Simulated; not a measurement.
**Question.** AlN (zinc blende, F-43m) is relaxed with plane-wave PAW LDA. What lattice parameters of the conventional cell result?

**Answer.** a = 4.342 Å.

**Question.** Is it a metal or does it have a gap at this level?

**Answer.** A gap of 3.25 eV, indirect.

Measured, for comparison: gap (eV) 5.34 [temperature not stated; as given in Daiki Deguchi, Kazunori Sato, Hiori Kino et al., Japanese Journal of Applied Physics (2016), arXiv:1512.06930] against 3.25. The calculation is for a static lattice.

The cell was relaxed with LDA under the symmetry of its start; phonons on a q-mesh show no instability.

Potentials: the later of the program's two PAW sets.
